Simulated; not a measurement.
# BPHCl (singlet): correlated methods under varied settings at a displaced geometry (v2)

What do other methods and options give for BPHCl (singlet) at this geometry, and how long do they take?

The runs use an electronic-structure code, Gaussian basis; the settings change from run to run.

9 further runs of the same task are left out: 4 that didn't finish, 5 set aside as unsound or not needed.

### Step 1. The system

The geometry is a PBE0/def2-TZVP stationary point (not a proven minimum) with its atoms shifted at random (size 0.100 Å).

4 atoms, charge 0, spin multiplicity 1.

Atoms are counted from 1 here; the program's logs count them from 0.

Bond lengths: Cl1–B2 1.688 Å, B2–P3 1.716 Å, P3–H4 1.445 Å. Angles: Cl1–B2–P3 171.7°, B2–P3–H4 58.6°.

### Step 2. MP2 on RHF/6-31G*

in.yaml reads:

```yaml
crystal:
  periodic: [false, false, false]
  atoms:
    - {symbol: Cl, position_ang: [0.064553, -0.257014, 1.928413]}
    - {symbol: B, position_ang: [-0.100274, -0.318386, 0.250059]}
    - {symbol: P, position_ang: [-0.023701, -0.328678, -1.464305]}
    - {symbol: H, position_ang: [0.059422, 0.904078, -0.714166]}
basis:
  gaussian: {orbitals: "6-31G*"}
magnetization: {spin_polarized: false}
correlation: {method: mp2, electrons: outside_noble_gas}
scf: {lower_state_search: light}
```

Launch:

```bash
dft run in.yaml --threads 1 --pin off --events-out ev --progress --plain --max-ram 2393MiB
```

Log:

```text
Functional definition: HF
  name "HF"
  cite "Fock, Z. Phys. 61, 126 (1930) doi:10.1007/BF01340294"
  parent pbe
  exchange = exact_x
  correlation = 0
506 factors; integrals over basis functions are off by at most 1.2e-3 eV
mean field evaluation 1: about -22460.2773 eV, gradient 1.7e1 eV
mean field evaluation 2: about -22460.3206 eV, gradient 1.7e1 eV
mean field evaluation 4: about -22461.4684 eV, gradient 2.2e0 eV
mean field evaluation 8: about -22461.5084 eV, gradient 1.9e-1 eV
mean field -22461.50883226 eV, -825.4452246281 hartree, gradient 8.8e-6 eV, S^2 0.000000; 0 other end points of the search recorded, 0 dependent functions left out
11 core orbitals not correlated: weight in the atoms' cores, before any rotation towards them, 1.000 or more for the frozen orbitals, at most 0.000 for the correlated occupied ones
reference -22461.50883226 eV, -825.4452246281 hartree; 8, 8 occupied and 36, 36 virtual orbitals, 506 factors
second order -8.60263350 eV of doubles, -0.00000000 eV of singles
Total energy: -22470.11146576 eV, -825.7613655782 hartree
```

Wall time 0.42 s (1 thread of Arm Neoverse V1, shared host).

### Step 3. HF/cc-pVDZ

Edit in.yaml of step 2 so:

```diff
@@ -8,5 +8,5 @@
 basis:
-  gaussian: {orbitals: "6-31G*"}
+  gaussian: {orbitals: cc-pVDZ}
 magnetization: {spin_polarized: false}
-correlation: {method: mp2, electrons: outside_noble_gas}
-scf: {lower_state_search: light}
+hamiltonian: {xc: hf, pseudopotentials: {relativity: none}}
+output: {orbitals: {seedname: orbitals}}
```

Launched as before.

Log:

```text
Functional definition: HF
  name "HF"
  cite "Fock, Z. Phys. 61, 126 (1930) doi:10.1007/BF01340294"
  parent pbe
  exchange = exact_x
  correlation = 0
562 factors; integrals over basis functions are off by at most 1.5e-3 eV
mean field evaluation 1: about -22461.8119 eV, gradient 1.4e1 eV
mean field evaluation 2: about -22461.8642 eV, gradient 1.4e1 eV
mean field evaluation 4: about -22462.7715 eV, gradient 2.3e0 eV
mean field evaluation 8: about -22462.8121 eV, gradient 1.9e-1 eV
mean field -22462.81246101 eV, -825.4931321011 hartree, gradient 3.2e-5 eV, S^2 0.000000; 0 other end points of the search recorded, 0 dependent functions left out
reference -22462.81246101 eV, -825.4931321011 hartree; 19, 19 occupied and 36, 36 virtual orbitals, 562 factors
Total energy: -22462.81246101 eV, -825.4931321011 hartree
```

Run time: 0.42 s. Hardware: 1 thread of Arm Neoverse V1, shared host.

### Step 4. CCSD on UHF/6-31G

Edit in.yaml of step 3 so:

```diff
@@ -8,5 +8,5 @@
 basis:
-  gaussian: {orbitals: cc-pVDZ}
-magnetization: {spin_polarized: false}
-hamiltonian: {xc: hf, pseudopotentials: {relativity: none}}
-output: {orbitals: {seedname: orbitals}}
+  gaussian: {orbitals: 6-31G}
+magnetization: {spin_polarized: true, initial_magnetization: 0}
+correlation: {method: ccsd, electrons: all}
+scf: {omitted_lower_state_checks: [cluster_reference]}
```

The command is unchanged.

Log (excerpt; [...] marks lines left out):

```text
Functional definition: HF
  name "HF"
  cite "Fock, Z. Phys. 61, 126 (1930) doi:10.1007/BF01340294"
  parent pbe
[...]
438 factors; integrals over basis functions are off by at most 2.5e-4 eV
[...]
mean field -22459.26340663 eV, -825.3627067582 hartree, gradient 2.6e-6 eV, S^2 0.000000; 2 other end points of the search recorded, 0 dependent functions left out
reference -22459.26340663 eV, -825.3627067582 hartree; 19, 19 occupied and 18, 18 virtual orbitals, 438 factors
second order -4.62452977 eV of doubles, -0.00000000 eV of singles
cycle   1  -4.85969130 eV  change   -2.4e-1 eV  update   9.1e-2
[...]
cycle   8  -5.13018497 eV  change   -4.5e-5 eV  update   3.8e-5
Total energy: -22464.39359160 eV, -825.5512375784 hartree
Checks for a lower state left out: cluster_reference
```

It took 1.7 s on 1 thread of Arm Neoverse V1, shared host.

From the report: ⟨S²⟩ of the determinant 0.000 (pure singlet: 0.00); correlation -5.1302 eV; T1 0.012; largest double amplitude 0.09.

### Step 5. BCCD on RHF/cc-pVDZ

Edit in.yaml of step 4 so:

```diff
@@ -8,5 +8,5 @@
 basis:
-  gaussian: {orbitals: 6-31G}
-magnetization: {spin_polarized: true, initial_magnetization: 0}
-correlation: {method: ccsd, electrons: all}
+  gaussian: {orbitals: cc-pVDZ}
+magnetization: {spin_polarized: false}
+correlation: {method: bccd, electrons: outside_noble_gas}
 scf: {omitted_lower_state_checks: [cluster_reference]}
```

Launched as before.

Log (excerpt; [...] marks lines left out):

```text
Functional definition: HF
  name "HF"
  cite "Fock, Z. Phys. 61, 126 (1930) doi:10.1007/BF01340294"
  parent pbe
[...]
562 factors; integrals over basis functions are off by at most 1.5e-3 eV
[...]
mean field -22462.81246101 eV, -825.4931321011 hartree, gradient 1.8e-6 eV, S^2 0.000000; 0 other end points of the search recorded, 0 dependent functions left out
11 core orbitals not correlated: weight in the atoms' cores, before any rotation towards them, 1.000 or more for the frozen orbitals, at most 0.000 for the correlated occupied ones
reference -22462.81246101 eV, -825.4931321011 hartree; 8, 8 occupied and 36, 36 virtual orbitals, 562 factors
second order -9.11570594 eV of doubles, -0.00000000 eV of singles
cycle   1  -9.60143634 eV  change   -4.9e-1 eV  update   8.6e-2
[...]
cycle  10  -9.89451230 eV  change    7.7e-6 eV  update   9.6e-6
Total energy: -22472.70697332 eV, -825.8567487216 hartree
Checks for a lower state left out: cluster_reference
```

It took 0.99 s on 1 thread of Arm Neoverse V1, shared host.

From the report: correlation -9.8945 eV; largest double amplitude 0.07.

### Step 6. CISD/STO-3G

Edit in.yaml of step 5 so:

```diff
@@ -8,5 +8,4 @@
 basis:
-  gaussian: {orbitals: cc-pVDZ}
-magnetization: {spin_polarized: false}
-correlation: {method: bccd, electrons: outside_noble_gas}
-scf: {omitted_lower_state_checks: [cluster_reference]}
+  gaussian: {orbitals: STO-3G}
+correlation: {active_space: {ras: {orbitals: [19, 0, 5], electrons: 38, max_holes: 2, max_particles: 2}, fixed_orbitals: true}}
+output: {forces: true}
```

Launched as before.

Log (excerpt; [...] marks lines left out):

```text
Functional definition: HF
  name "HF"
  cite "Fock, Z. Phys. 61, 126 (1930) doi:10.1007/BF01340294"
  parent pbe
[...]
269 factors; integrals over basis functions are off by at most 8.7e-5 eV
[...]
mean field -22214.99300832 eV, -816.3859351926 hartree, gradient 1.6e-6 eV, S^2 0.000000; 0 other end points of the search recorded, 0 dependent functions left out
reference -22214.99300832 eV, -816.3859351926 hartree; 19, 19 occupied and 5, 5 virtual orbitals, 269 factors
state -22218.37166809 eV, -816.5100986490 hartree
[...]
Total energy: -22218.37166809 eV, -816.5100986490 hartree
Atom 0 at     0.064553    -0.257014     1.928413 Å, force     0.086319     0.136979     2.454035 eV/Å
Atom 1 at    -0.100274    -0.318386     0.250059 Å, force     0.114231    -0.679070    -4.732217 eV/Å
Atom 2 at    -0.023701    -0.328678    -1.464305 Å, force    -0.335946    -0.783470     2.142133 eV/Å
Atom 3 at     0.059422     0.904078    -0.714166 Å, force     0.135396     1.325561     0.136049 eV/Å
Dipole moment:    -0.011173     0.059643    -0.294504 e Å
```

It took 0.51 s on 1 thread of Arm Neoverse V1, shared host.

From the report: 12,636 determinants.

### Step 7. HF/6-31G

Edit in.yaml of step 6 so:

```diff
@@ -8,4 +8,5 @@
 basis:
-  gaussian: {orbitals: STO-3G}
-correlation: {active_space: {ras: {orbitals: [19, 0, 5], electrons: 38, max_holes: 2, max_particles: 2}, fixed_orbitals: true}}
-output: {forces: true}
+  gaussian: {orbitals: 6-31G}
+magnetization: {spin_polarized: true, initial_magnetization: 0}
+hamiltonian: {xc: hf}
+output: {orbitals: {seedname: orbitals}}
```

The command is unchanged.

Log:

```text
Functional definition: HF
  name "HF"
  cite "Fock, Z. Phys. 61, 126 (1930) doi:10.1007/BF01340294"
  parent pbe
  exchange = exact_x
  correlation = 0
438 factors; integrals over basis functions are off by at most 2.5e-4 eV
mean field evaluation 1: about -22457.8357 eV, gradient 1.3e1 eV
mean field evaluation 2: about -22457.8440 eV, gradient 1.3e1 eV
mean field evaluation 4: about -22459.2301 eV, gradient 1.4e0 eV
mean field evaluation 8: about -22459.2633 eV, gradient 5.5e-2 eV
mean field evaluation 16: about -22458.9358 eV, gradient 1.9e0 eV
mean field evaluation 32: about -22459.2180 eV, gradient 1.4e0 eV
mean field -22459.26340663 eV, -825.3627067582 hartree, gradient 2.4e-5 eV, S^2 0.000000; 0 other end points of the search recorded, 0 dependent functions left out
reference -22459.26340663 eV, -825.3627067582 hartree; 19, 19 occupied and 18, 18 virtual orbitals, 438 factors
Total energy: -22459.26340663 eV, -825.3627067582 hartree
```

It took 0.42 s on 1 thread of Arm Neoverse V1, shared host.

From the report: ⟨S²⟩ of the determinant 0.000 (pure singlet: 0.00).

### Step 8. HF/6-31++G**

Edit in.yaml of step 7 so:

```diff
@@ -8,5 +8,5 @@
 basis:
-  gaussian: {orbitals: 6-31G}
-magnetization: {spin_polarized: true, initial_magnetization: 0}
+  gaussian: {orbitals: "6-31++G**"}
+magnetization: {spin_polarized: false}
 hamiltonian: {xc: hf}
-output: {orbitals: {seedname: orbitals}}
+output: {forces: true, orbitals: {seedname: orbitals}}
```

Same command.

Log (excerpt; [...] marks lines left out):

```text
Functional definition: HF
  name "HF"
  cite "Fock, Z. Phys. 61, 126 (1930) doi:10.1007/BF01340294"
  parent pbe
[...]
616 factors; integrals over basis functions are off by at most 1.1e-3 eV
[...]
mean field -22461.66036757 eV, -825.4507934479 hartree, gradient 2.1e-5 eV, S^2 0.000000; 0 other end points of the search recorded, 0 dependent functions left out
[...]
reference -22461.66036757 eV, -825.4507934479 hartree; 19, 19 occupied and 52, 52 virtual orbitals, 616 factors
Total energy: -22461.66036757 eV, -825.4507934479 hartree
Atom 0 at     0.064553    -0.257014     1.928413 Å, force    -0.148086     0.097479     0.480561 eV/Å
Atom 1 at    -0.100274    -0.318386     0.250059 Å, force     0.325038    -0.491000    -1.057670 eV/Å
Atom 2 at    -0.023701    -0.328678    -1.464305 Å, force    -0.278619    -0.471028     0.484678 eV/Å
Atom 3 at     0.059422     0.904078    -0.714166 Å, force     0.101668     0.864549     0.092430 eV/Å
Dipole moment:     0.002844     0.058793     0.223257 e Å
```

Run time: 0.84 s. Hardware: 1 thread of Arm Neoverse V1, shared host.

### Step 9. HF/def2-SVP

Edit in.yaml of step 8 so:

```diff
@@ -8,5 +8,5 @@
 basis:
-  gaussian: {orbitals: "6-31++G**"}
+  gaussian: {orbitals: def2-SVP}
 magnetization: {spin_polarized: false}
 hamiltonian: {xc: hf}
-output: {forces: true, orbitals: {seedname: orbitals}}
+output: {orbitals: {seedname: orbitals}}
```

Launched as before.

Log:

```text
Functional definition: HF
  name "HF"
  cite "Fock, Z. Phys. 61, 126 (1930) doi:10.1007/BF01340294"
  parent pbe
  exchange = exact_x
  correlation = 0
516 factors; integrals over basis functions are off by at most 1.2e-3 eV
mean field evaluation 1: about -22454.2796 eV, gradient 1.4e1 eV
mean field evaluation 2: about -22454.3061 eV, gradient 1.4e1 eV
mean field evaluation 4: about -22455.1953 eV, gradient 2.3e0 eV
mean field evaluation 8: about -22455.2324 eV, gradient 1.9e-1 eV
mean field -22455.23278351 eV, -825.2145840907 hartree, gradient 1.6e-5 eV, S^2 0.000000; 0 other end points of the search recorded, 0 dependent functions left out
reference -22455.23278351 eV, -825.2145840907 hartree; 19, 19 occupied and 36, 36 virtual orbitals, 516 factors
Total energy: -22455.23278351 eV, -825.2145840907 hartree
```

Wall time 0.3 s (1 thread of Arm Neoverse V1, shared host).

### Step 10. CCSD on UHF/6-31G*

Edit in.yaml of step 9 so:

```diff
@@ -8,5 +8,4 @@
 basis:
-  gaussian: {orbitals: def2-SVP}
-magnetization: {spin_polarized: false}
-hamiltonian: {xc: hf}
-output: {orbitals: {seedname: orbitals}}
+  gaussian: {orbitals: "6-31G*"}
+magnetization: {spin_polarized: true, initial_magnetization: 0}
+correlation: {method: ccsd, electrons: outside_noble_gas}
```

Launched as before.

Log (excerpt; [...] marks lines left out):

```text
Functional definition: HF
  name "HF"
  cite "Fock, Z. Phys. 61, 126 (1930) doi:10.1007/BF01340294"
  parent pbe
[...]
506 factors; integrals over basis functions are off by at most 1.2e-3 eV
[...]
mean field -22461.50883226 eV, -825.4452246281 hartree, gradient 6.4e-6 eV, S^2 0.000000; 2 other end points of the search recorded, 0 dependent functions left out
11 core orbitals not correlated: weight in the atoms' cores, before any rotation towards them, 1.000 or more for the frozen orbitals, at most 0.000 for the correlated occupied ones
reference -22461.50883226 eV, -825.4452246281 hartree; 8, 8 occupied and 36, 36 virtual orbitals, 506 factors
second order -8.60263349 eV of doubles, -0.00000000 eV of singles
cycle   1  -9.09594288 eV  change   -4.9e-1 eV  update   9.1e-2
[...]
cycle   9  -9.43759711 eV  change    1.0e-5 eV  update   1.8e-5
Total energy: -22470.94642937 eV, -825.7920499248 hartree
```

It took 1.8 s on 1 thread of Arm Neoverse V1, shared host.

From the report: ⟨S²⟩ of the determinant 0.000 (pure singlet: 0.00); correlation -9.4376 eV; T1 0.018; largest double amplitude 0.10.

### Step 11. All runs side by side

Where basis and cores are those of an earlier RCCSDT(Q)/cc-pVDZ run (-22473.1774 eV), and the state is the same kind, the miss against it is given.

```tsv
level	correlated	functions	energy (eV)	from RCCSDT(Q) (meV)	time
MP2 on RHF/6-31G*	outside noble gas	55	-22470.1115		0.42 s
HF/cc-pVDZ		55	-22462.8125		0.42 s
CCSD on UHF/6-31G	all	37	-22464.3936		1.7 s
BCCD on RHF/cc-pVDZ	outside noble gas	55	-22472.7070	470.5	0.99 s
CISD/STO-3G	all	24	-22218.3717		0.51 s
HF/6-31G		37	-22459.2634		0.42 s
HF/6-31++G**		71	-22461.6604		0.84 s
HF/def2-SVP		55	-22455.2328		0.3 s
CCSD on UHF/6-31G*	outside noble gas	55	-22470.9464		1.8 s
```

### Step 12. Summary of results

```
quantity                      value
    runs                          9
quickest         HF/def2-SVP, 0.3 s
 slowest  CCSD on UHF/6-31G*, 1.8 s
```

Total energies in different bases, with other cores or another treatment of relativity can't be set against each other. CCSD on UHF/6-31G* took 6 times as long as HF/def2-SVP; the jobs differ in more than the method.
